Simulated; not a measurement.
A calculation on antiferromagnetic (type II) rock-salt NiO returned lattice constant a 4.120 Å, equilibrium volume per atom 8.74 Å³/atom, cohesive energy 5.07 eV/atom, magnetic moment 1.29 μB.

For reference: lattice constant a 4.170 Å (measured, 5 K, zero-point motion not removed, pseudo-cubic cell; as tabulated in Yang et al. (2022), arXiv:2205.02972); equilibrium volume per atom 9.07 Å³/atom (measured, 5 K, zero-point motion not removed, pseudo-cubic cell; as tabulated in Yang et al. (2022), arXiv:2205.02972); cohesive energy 4.75 eV/atom (measured, temperature not stated, not stated; as tabulated in Wagner (2007), arXiv:0706.3380).

**Question.** Which level of theory produced these numbers?
(A) r²SCAN+rVV10
(B) PBEsol
(C) RPBE
(D) revPBE

**Answer.** B, PBEsol

The others give: r²SCAN+rVV10 4.149 Å, 8.93 Å³/atom, 5.09 eV/atom, 1.57 μB; revPBE 4.227 Å, 9.44 Å³/atom, 1.40 μB; RPBE 4.241 Å, 9.53 Å³/atom, 4.05 eV/atom, 1.41 μB.

Unless a cell is named, each level is at its own relaxed cell (PBEsol 8.74, r²SCAN+rVV10 8.93, revPBE 9.44, RPBE 9.53 Å³/atom).

Spin-polarised runs: r²SCAN+rVV10 (opposed moments), revPBE (opposed moments), RPBE (opposed moments), PBEsol (opposed moments).

The program's density-functional and Hartree–Fock values are scalar-relativistic unless marked +SOC, with PAW data made under PBE.
